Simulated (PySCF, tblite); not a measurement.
# Nitroaniline (C6H6N2O2): geometry, infrared bands, NMR shifts, spin-spin couplings and electronic excitations, part 2 of 2

tblite 0.8.0 and PySCF 2.14.0. Atoms count from 0.

## Step 7: TDDFT and polarisability: wB97X-D/def2-SVPD

What the job is given:

```
{"job": {"kind": "uv", "xc": "wB97X-D", "basis": "def2-SVPD", "ip": true}, "charge": 0, "multiplicity": 1}
N     -2.793943     0.102365    -0.053487
C     -1.433918     0.052747    -0.032640
C     -0.752712    -1.174499    -0.185750
C      0.628651    -1.228038    -0.139161
C      1.356228    -0.055906     0.061426
N      2.807754    -0.112128     0.108536
O      3.406507     0.928079     0.291353
O      3.335457    -1.195946    -0.037021
C      0.709790     1.169848     0.215495
C     -0.671534     1.223933     0.168534
H     -3.264117     0.993718    -0.098310
H     -3.320655    -0.705786    -0.348476
H     -1.326366    -2.091644    -0.340519
H      1.167615    -2.168350    -0.256664
H      1.310799     2.066291     0.369393
H     -1.181592     2.182752     0.289662
```

With the program's defaults for keys left out, this is: TDDFT wB97X-D/def2-SVPD, vertical, gas phase, core orbitals frozen in the response.

The program printed:

```text
coarse grid: 14536 points
cycle   1  E = -491.2543630407  dE =  2.516e+00  |g| = 1.191e+00  |ddm| = 1.428e+01
cycle   2  E = -491.0472703563  dE =  2.071e-01  |g| = 1.712e+00  |ddm| = 5.340e+00
cycle   3  E = -491.5324248719  dE = -4.852e-01  |g| = 7.991e-02  |ddm| = 3.533e+00
cycle   4  E = -491.5336001012  dE = -1.175e-03  |g| = 5.947e-02  |ddm| = 5.066e-01
cycle   5  E = -491.5345549180  dE = -9.548e-04  |g| = 1.445e-02  |ddm| = 2.092e-01
cycle   6  E = -491.5346356632  dE = -8.075e-05  |g| = 4.725e-03  |ddm| = 8.092e-02
cycle   7  E = -491.5346497557  dE = -1.409e-05  |g| = 2.149e-03  |ddm| = 2.396e-02
cycle   8  E = -491.5346523219  dE = -2.566e-06  |g| = 1.467e-03  |ddm| = 1.072e-02
final grid: 143880 points
cycle   9  E = -491.6140248329  dE = -8.414e-05  |g| = 5.793e-03  |ddm| = 3.439e-01
cycle  10  E = -491.6140240041  dE =  8.288e-07  |g| = 6.906e-03  |ddm| = 4.267e-02
cycle  11  E = -491.6140326981  dE = -8.694e-06  |g| = 1.414e-03  |ddm| = 1.332e-02
cycle  12  E = -491.6140330599  dE = -3.618e-07  |g| = 6.382e-04  |ddm| = 4.146e-03
cycle  13  E = -491.6140331766  dE = -1.167e-07  |g| = 2.052e-04  |ddm| = 2.693e-03
cycle  14  E = -491.6140331904  dE = -1.377e-08  |g| = 5.864e-05  |ddm| = 6.891e-04
cycle  15  E = -491.6140331939  dE = -3.569e-09  |g| = 4.325e-05  |ddm| = 4.725e-04
cycle  16  E = -491.6140331947  dE = -7.852e-10  |g| = 1.055e-05  |ddm| = 1.951e-04
converged SCF energy = -491.6140331947

Static polarisability (au): isotropic 100.956, principal 53.725 99.999 149.145

Singlet excitations
state   eV       nm        f      main configurations
  1   4.1239    300.6   0.00007   H-2->L 0.92
  2   4.4346    279.6   0.39023   H->L 0.94
  3   4.6536    266.4   0.00045   H-4->L 0.92
  4   4.8140    257.5   0.00518   H->L+1 0.63, H-1->L 0.33
  5   5.5943    221.6   0.07700   H-1->L 0.66, H->L+1 0.32
  6   6.2469    198.5   0.00066   H->L+2 0.92
  7   6.4066    193.5   0.00736   H->L+3 0.69, H-1->L+1 0.22
  8   6.5807    188.4   0.15404   H-3->L 0.93
  9   6.9996    177.1   0.56193   H-1->L+1 0.72, H->L+3 0.18
 10   7.1393    173.7   0.00000   H->L+4 0.85

Triplet excitations (Tamm-Dancoff, eV): 3.2526 3.6227 3.6676 4.1854
Vertical ionisation energy (delta-SCF) = 8.5143 eV
Vertical electron affinity (delta-SCF) = 0.3279 eV
```

Wall time 3.4 min (1 thread of Arm Neoverse V1, shared host); peak memory 1.4 GiB.

The orbitals next to the gap, with their largest atomic shares:

```csv
orbital,eV,atoms
HOMO−3,-10.81,"O7 42 %, O6 42 %, N5 13 %"
HOMO−2,-10.34,"O7 44 %, O6 44 %, N5 5 %"
HOMO−1,-9.79,"C9 20 %, C2 20 %, C8 20 %"
HOMO,-8.43,"N0 26 %, C4 17 %, C1 12 %"
LUMO,-0.45,"N5 25 %, O6 19 %, O7 19 %"
LUMO+1,0.93,"C8 19 %, C3 19 %, C9 18 %"
LUMO+2,1.95,"H10 17 %, H11 17 %, N0 16 %"
```

With each of the 10 states as a Gaussian band of 0.4 eV half-width at 1/e, the curve within the window shown has maxima at 280 nm (ε 16,000), 222 nm (ε 3,100), 179 nm (ε 25,000) L/(mol cm). Beyond the last state computed it falls off for lack of states. The curve at chosen wavelengths:

| nm | ε (L/mol/cm) |
| --- | --- |
| 167 | 6859 |
| 174 | 21032 |
| 182 | 23205 |
| 189 | 13756 |
| 197 | 5420 |
| 204 | 2353 |
| 211 | 2216 |
| 219 | 3060 |
| 226 | 2961 |
| 234 | 2041 |
| 241 | 1658 |
| 248 | 2584 |
| 256 | 5706 |
| 263 | 9729 |
| 271 | 13998 |
| 278 | 15823 |
| 285 | 15264 |
| 293 | 12397 |
| 300 | 9118 |
| 308 | 5685 |
| 315 | 3435 |
| 322 | 1931 |
| 330 | 928 |
| 337 | 463 |
| 345 | 198 |
| 352 | 91 |

Further results of this job:

```csv
property,computed
dipole moment (D),7.32
polarisability (Å³),14.96
HOMO–LUMO gap (eV),7.97
−ε(HOMO) (eV),8.43
```

Measured excitation energies, for comparison:

```csv
state,eV,kind
"1A_1(sCT, pi->pi*)",3.59,absorption maximum
```

Sources: solution, benzene; Loos, Jacquemin, substituted benzenes, arXiv:2401.13809 (2024).

## Step 8: Shielding tensors: B97-2/pcSseg-1

Same as in step 7 but for these lines:

```diff
@@ -1,2 +1,2 @@
-{"job": {"kind": "uv", "xc": "wB97X-D", "basis": "def2-SVPD", "ip": true}, "charge": 0, "multiplicity": 1}
+{"job": {"kind": "nmr", "xc": "B97-2", "basis": "pcSseg-1", "pop": false}, "charge": 0, "multiplicity": 1}
 N     -2.793943     0.102365    -0.053487
```

With the program's defaults for keys left out, this is: GIAO B97-2/pcSseg-1 NMR shielding, non-relativistic, gas phase.

The program printed:

```text
coarse grid: 14536 points
cycle   1  E = -491.5659317585  dE =  2.212e+00  |g| = 1.185e+00  |ddm| = 4.218e+00
cycle   2  E = -491.0388457574  dE =  5.271e-01  |g| = 2.162e+00  |ddm| = 2.364e+00
cycle   3  E = -491.8165933108  dE = -7.777e-01  |g| = 1.595e-01  |ddm| = 1.580e+00
cycle   4  E = -491.8190692383  dE = -2.476e-03  |g| = 1.276e-01  |ddm| = 3.046e-01
cycle   5  E = -491.8231527867  dE = -4.084e-03  |g| = 3.939e-02  |ddm| = 1.516e-01
cycle   6  E = -491.8235388194  dE = -3.860e-04  |g| = 5.961e-03  |ddm| = 3.970e-02
cycle   7  E = -491.8235463936  dE = -7.574e-06  |g| = 2.548e-03  |ddm| = 7.452e-03
final grid: 143880 points
cycle   8  E = -491.8918258616  dE = -7.986e-05  |g| = 8.348e-03  |ddm| = 6.618e-02
cycle   9  E = -491.8917841771  dE =  4.168e-05  |g| = 1.681e-02  |ddm| = 2.145e-02
cycle  10  E = -491.8918359031  dE = -5.173e-05  |g| = 4.075e-03  |ddm| = 1.516e-02
cycle  11  E = -491.8918390515  dE = -3.148e-06  |g| = 6.512e-04  |ddm| = 3.693e-03
cycle  12  E = -491.8918391262  dE = -7.467e-08  |g| = 2.833e-04  |ddm| = 7.032e-04
cycle  13  E = -491.8918391403  dE = -1.413e-08  |g| = 6.452e-05  |ddm| = 2.009e-04
cycle  14  E = -491.8918391413  dE = -9.929e-10  |g| = 1.584e-05  |ddm| = 6.484e-05
converged SCF energy = -491.8918391413

GIAO shielding tensors (ppm)
atom      isotropic    diamagn.    paramagn.     s11        s22        s33       span
  0 N      181.853     315.126    -133.273    140.854    165.617    239.086     98.232
  1 C       32.186     254.600    -222.414    -55.907      1.044    151.420    207.327
  2 C       72.282     254.898    -182.616     -6.142     63.455    159.534    165.677
  3 C       53.554     253.174    -199.620    -40.052     25.641    175.072    215.124
  4 C       43.583     256.624    -213.041    -17.176     35.302    112.624    129.800
  5 N     -120.224     310.602    -430.826   -254.871   -161.785     55.985    310.857
  6 O     -257.363     397.426    -654.789   -582.304   -395.368    205.582    787.886
  7 O     -257.272     397.428    -654.700   -581.851   -395.456    205.491    787.342
  8 C       53.532     253.169    -199.637    -40.063     25.613    175.046    215.109
  9 C       72.224     254.901    -182.677     -6.284     63.440    159.516    165.801
 10 H       27.646      30.601      -2.955     21.043     26.391     35.504     14.461
 11 H       27.652      30.596      -2.944     21.038     26.406     35.513     14.475
 12 H       25.028      31.866      -6.838     21.109     25.579     28.397      7.288
 13 H       23.123      29.837      -6.714     19.585     23.355     26.429      6.844
 14 H       23.125      29.838      -6.714     19.585     23.357     26.432      6.848
 15 H       25.026      31.875      -6.849     21.108     25.570     28.400      7.291
```

It took 43 s on 1 thread of Arm Neoverse V1, shared host; peak memory 1.1 GiB.

Key values: δ C1 151.5, C4 140.1, C3 130.1, C2 111.4, H13 8.25, H12 6.35 ppm (means over like atoms).

## Step 9: Run by run: NMR shifts

Shifts (ppm) of some atoms, chosen among heavy atoms and hydrogens apart, means over like atoms, with basis size and wall time:

```csv
run,C1,C4,C3,H13,H12,N5,O6,functions,time
PBE0/pcSseg-1,154.7,142.7,133.2,8.33,6.42,392.3,600.4,200,37 s
B97-2/pcSseg-1,151.5,140.1,130.1,8.25,6.35,383.1,588.9,200,43 s
```

## Step 10: Outcome

The summary covers parts 1 to 2.

| quantity | value |
| --- | --- |
| strongest single infrared mode (GFN2-xTB) | 1324 cm⁻¹, 807 km/mol |
| zero-point energy (GFN2-xTB) | 72.4 kcal/mol |
| point group | Cs |
| rotational constants (main isotopes) | 3.96, 0.83, 0.68 GHz |
| 13C shifts against TMS (PBE0/pcSseg-1, means over atoms taken as alike) | 154.7, 142.7, 133.2, 114.0 ppm |
| 1H shifts against TMS (PBE0/pcSseg-1, means over atoms taken as alike) | 8.33, 6.42, 3.73 ppm |
| 15N shifts against NH3 (PBE0/pcSseg-1) | 392.3, 83.3 ppm |
| 17O shifts against H2O (PBE0/pcSseg-1, means over atoms taken as alike) | 600.4 ppm |
| largest coupling of the table (B3LYP/pcJ-1) | 1J(C,H) C3–H13, 175.4 Hz |
| lowest singlet (wB97X-D/def2-SVPD) | 4.12 eV (301 nm), f = 0.000 |
| brightest single state of those computed | state 9, 7.00 eV, f = 0.562 |
| lowest triplet | 3.25 eV |
| vertical ionisation energy (ΔSCF) | 8.51 eV |
| vertical electron affinity (ΔSCF) | 0.33 eV |
| range of the shift of O6 | 588.9 to 600.4 ppm |

**Reading.** The optimisation took 49 steps and gained 1.686 eV; among the close pairs (by a distance rule), N5–O7 changed most, from 1.395 to 1.218 Å (GFN2-xTB). No mode is imaginary among the 42: a minimum at this level. The strongest single mode, at 1324 cm⁻¹, is spread over many atoms; the largest shares are those of N5, C1. GFN2-xTB is a fitted tight-binding method: band positions and strengths are rough. Its intensities can rank the bands wrongly. The optimisation took 17 steps and gained 0.206 eV; among the close pairs (by a distance rule), C2–C3 changed most, from 1.426 to 1.383 Å (PBE0/def2-SVP). No frequency check was run at this level, so the end point may be a saddle. At PBE0/pcSseg-1: The widest tensor belongs to O6, O7: span 802 ppm, with a paramagnetic part of -663 ppm. NICS(1)zz of -22 ppm above the planar ring from C1 marks a diatropic (aromatic) ring current. Couplings across rotatable bonds belong to this one conformer; where others are populated, the observed values are averages. The lowest computed singlet (4.12 eV, vertical) stands against 3.59 eV for the lowest singlet in the measured list; the two are paired by order alone, not by symmetry. The lowest singlet, at 4.12 eV, is HOMO−2→LUMO 0.92 and is dark; of the 10 states computed, the strongest absorption comes from state 9 at 7.00 eV. The lowest triplet lies 0.87 eV below the lowest singlet (triplets in Tamm-Dancoff, singlets in full TDDFT). The orbital energy would give 8.43 eV for ionisation, ΔSCF gives 8.51 eV.
